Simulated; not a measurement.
**C3H4FN: trial inputs and their diagnosis**

Aim: try 3 inputs for C3H4FN as typed, read how each ends, and find what has to change.

Method: the settings change from run to run; program: unnamed code, Gaussian basis.

## 1. The geometry

The structure was relaxed beforehand with PBE0-D4 in a triple-zeta def2 set.

SMILES `C=NC(=C)F`, 9 atoms, charge 0, spin multiplicity 1.

Atoms are counted from 1 here; the program's logs count them from 0.

Bond lengths: C1–N2 1.268 Å, C1–H6 1.087 Å, C1–H7 1.092 Å, N2–C3 1.374 Å, C3–C4 1.326 Å, C3–F5 1.349 Å, C4–H8 1.079 Å, C4–H9 1.080 Å. Angles: N2–C1–H6 118.1°, N2–C1–H7 123.7°, H6–C1–H7 118.1°, C1–N2–C3 119.9°, N2–C3–C4 123.5°, N2–C3–F5 116.9°, C4–C3–F5 119.6°, C3–C4–H8 118.7°, C3–C4–H9 121.0°, H8–C4–H9 120.3°.

## 2. Attempt 1

The input, in.yaml:

```yaml
crystal:
  periodic: [false, false, false]
  atoms:
    - {symbol: C, position_ang: [0.388381, 1.724997, -0.746045]}
    - {symbol: N, position_ang: [0.018268, 0.833558, 0.267138]}
    - {symbol: C, position_ang: [0.050539, -0.547665, -0.021068]}
    - {symbol: C, position_ang: [-0.320651, -1.398542, 0.819757]}
    - {symbol: F, position_ang: [0.656537, -0.952933, -1.047581]}
    - {symbol: H, position_ang: [0.359181, 2.770848, -0.482534]}
    - {symbol: H, position_ang: [0.987881, 1.227084, -1.581685]}
    - {symbol: H, position_ang: [-1.059211, -0.928723, 1.856519]}
    - {symbol: H, position_ang: [-0.551833, -2.353498, 0.761502]}
basis:
  gaussian: {orbitals: aug-cc-pVTZ}
total_charge: 1
magnetization: {spin_polarized: true, initial_magnetization: 1}
hamiltonian: {xc: {name: PBE}, dispersion: d3bjatm}
relax: {f_tol: 0.0001, max_steps: 2}
```

Run with:

```sh
$ dft run in.yaml --threads 2 --pin off --events-out ev --progress --plain --max-ram 4352MiB
```

Standard output:

```text
Functional definition: PBE
  name "PBE"
  cite "Perdew, Burke & Ernzerhof, Phys. Rev. Lett. 77, 3865 (1996) doi:10.1103/PhysRevLett.77.3865"
  parent pbe
  parameter kappa = 0.804
  parameter beta = 0.06672455060314922
  exchange = pbe_x(kappa = kappa, mu = beta*pi^2/3)
  correlation = pbe_c(beta = beta)
1258 factors; their error is unknown
mean field evaluation 1: about -7349.3603 eV, gradient 5.9e1 eV
mean field evaluation 2: about -7315.6258 eV, gradient 9.6e1 eV
mean field evaluation 4: about -7361.4111 eV, gradient 2.2e1 eV
mean field evaluation 8: about -7364.3163 eV, gradient 2.4e0 eV
mean field evaluation 16: about -7364.2918 eV, gradient 9.7e-3 eV
mean field evaluation 32: about -7362.4419 eV, gradient 1.6e1 eV
mean field -7364.29182131 eV, -270.6327327370 hartree, gradient 1.2e-5 eV, S^2 0.756745; 3 other end points of the search recorded, 0 dependent functions left out
the calculation of the forces begins
reference -7364.29186970 eV, -270.6327345152 hartree; 19, 18 occupied and 303, 304 virtual orbitals, 1258 factors
relax step   1: F+E_penalty+E_count = -7364.44777470 eV  Δ(F+E_penalty+E_count) = +0.000e0 eV  max|allowed force component| = 1.012e1 eV/Å  Δτ_max = 0.0000 Å  (91 SCF iters, accepted)
these checks for a lower state are left out or cut short: starts, cluster_reference, orbital_swaps, neighbouring_geometries, increment
1258 factors; their error is unknown
mean field -7366.21641253 eV, -270.7034601598 hartree, gradient 2.3e-5 eV, S^2 0.756148; 0 other end points of the search recorded, 0 dependent functions left out
the calculation of the forces begins
reference -7366.21646136 eV, -270.7034619542 hartree; 19, 18 occupied and 303, 304 virtual orbitals, 1258 factors
relax step   2: F+E_penalty+E_count = -7366.36989845 eV  Δ(F+E_penalty+E_count) = -1.922e0 eV  max|allowed force component| = 4.111e0 eV/Å  Δτ_max = 0.1948 Å  (50 SCF iters, accepted)
Error: geometry relaxation did not converge after 2 steps: max|allowed force component| = 4.11e0 eV/Å (threshold 1.0e-4). Raise `relax.max_steps` over both its present limit and 2, loosen `relax.f_tol`, or start from a geometry closer to equilibrium. Where this run's directory can be resumed (`checkpoint.write`), a resume goes on for up to `relax.max_steps` more
```

Run time: 28 s. Hardware: 2 threads of Intel Xeon Platinum 8259CL at 2.50GHz, shared host; peak memory 0.57 GiB.

What is wrong: The run did not converge. The relaxation is allowed too few steps for its threshold. The start was also shaken off the relaxed geometry, so there is far to go. It also asks for charge 1 and multiplicity 2, another species or state than the molecule above. To mend it, raise relax.max_steps, and set charge and spin to those of the species named.

## 3. Attempt 2

The input, in.yaml:

```yaml
crystal:
  periodic: [false, false, false]
  atoms:
    - {symbol: C, position_ang: [0.671010, 3.504926, -1.516169]}
    - {symbol: N, position_ang: [-0.291380, 1.759026, 0.400699]}
    - {symbol: C, position_ang: [-0.040816, -1.179447, 0.232637]}
    - {symbol: C, position_ang: [-1.061757, -3.095542, 2.112754]}
    - {symbol: F, position_ang: [1.535373, -2.154054, -2.163801]}
    - {symbol: H, position_ang: [0.475292, 5.834808, -1.319475]}
    - {symbol: H, position_ang: [1.819523, 2.745770, -3.602339]}
    - {symbol: H, position_ang: [-2.204159, -2.224379, 3.883155]}
    - {symbol: H, position_ang: [-0.735909, -5.267032, 1.839221]}
basis:
  gaussian: {orbitals: def2-TZVPP}
total_charge: 1
magnetization: {spin_polarized: true, initial_magnetization: 1}
hamiltonian: {xc: {name: B2PLYP}}
output: {forces: true}
```

The command is unchanged.

Standard output:

```text
Functional definition: B2PLYP
  name "B2PLYP"
  cite "Grimme, J. Chem. Phys. 124, 034108 (2006) doi:10.1063/1.2148954"
  cite "Becke, Phys. Rev. A 38, 3098 (1988) doi:10.1103/PhysRevA.38.3098"
  cite "Lee, Yang & Parr, Phys. Rev. B 37, 785 (1988) doi:10.1103/PhysRevB.37.785"
  parameter a = 0.53
  parameter c = 0.27
  exchange = (1 - a)*b88_x + a*exact_x
  correlation = (1 - c)*lyp_c + c*(mp2_os + mp2_ss)
1240 factors; integrals over basis functions are off by at most 1.2e-3 eV
mean field evaluation 1: about -7252.2410 eV, gradient 9.6e1 eV
mean field evaluation 2: about -7252.2940 eV, gradient 9.5e1 eV
mean field evaluation 4: about -7199.1713 eV, gradient 9.1e1 eV
mean field evaluation 8: about -7310.5974 eV, gradient 3.3e1 eV
mean field evaluation 16: about -7326.6028 eV, gradient 6.6e-1 eV
mean field evaluation 32: about -7326.7523 eV, gradient 5.8e-2 eV
Error: SIGTERM received: run cancelled behind 51 evaluations of the mean field
```

Run time: 92 s. Hardware: 2 threads of Intel Xeon Platinum 8259CL at 2.50GHz, shared host.

Diagnosis: The run hit its time limit. The geometry is stretched to more than twice its size. The shortest distance is 2.21 Å (C4–H9), against 1.08 Å in the relaxed molecule. It also asks for charge 1 and multiplicity 2, another species or state than the molecule above. Its coordinates are also moved off the relaxed structure. Cure: use the relaxed coordinates, and set charge and spin to those of the species named.

## 4. Attempt 3

The input, in.yaml:

```yaml
crystal:
  periodic: [false, false, false]
  atoms:
    - {symbol: C, position_ang: [0.359831, 1.626295, -0.682888]}
    - {symbol: N, position_ang: [-0.129195, 0.797289, 0.226529]}
    - {symbol: C, position_ang: [0.011465, -0.561534, 0.079970]}
    - {symbol: C, position_ang: [-0.458045, -1.358385, 0.921649]}
    - {symbol: F, position_ang: [0.658404, -0.988607, -1.050018]}
    - {symbol: H, position_ang: [0.199925, 2.697201, -0.591093]}
    - {symbol: H, position_ang: [0.884587, 1.274452, -1.635554]}
    - {symbol: H, position_ang: [-1.035719, -1.006685, 1.810918]}
    - {symbol: H, position_ang: [-0.326458, -2.422934, 0.826032]}
basis:
  gaussian: {orbitals: def2-TZVPPP}
total_charge: 1
magnetization: {spin_polarized: true, initial_magnetization: 1}
hamiltonian: {xc: {name: PBE0-DH}}
scf: {lower_state_search: light}
```

The command is unchanged.

Standard output:

```text
Error: <dir> can't be read: No such file or directory (os error 2)
```

Run time: 0.05 s. Hardware: 2 threads of Intel Xeon Platinum 8259CL at 2.50GHz, shared host.

What is wrong: Nothing was computed: the input was turned down at the start. Its message: «<dir> can't be read: No such file or directory (os error 2)» The basis set isn't in the library under that name. The cure: name a listed orbital basis. The input also asks for charge 1 and multiplicity 2, not those of the species named; set them back first. Its coordinates are also moved off the relaxed structure.

## 5. How the tries ended

```
attempt                level          ended                                                      cause    time
      1      PBE/aug-cc-pVTZ  not converged  the relaxation is allowed too few steps for its threshold    28 s
      2    B2PLYP/def2-TZVPP        timeout      the geometry is stretched to more than twice its size    92 s
      3  PBE0-DH/def2-TZVPPP        refused         the basis set isn't in the library under that name  0.05 s
```

1 not converged, 1 timeout, 1 refused. A refusal costs next to no computing time.
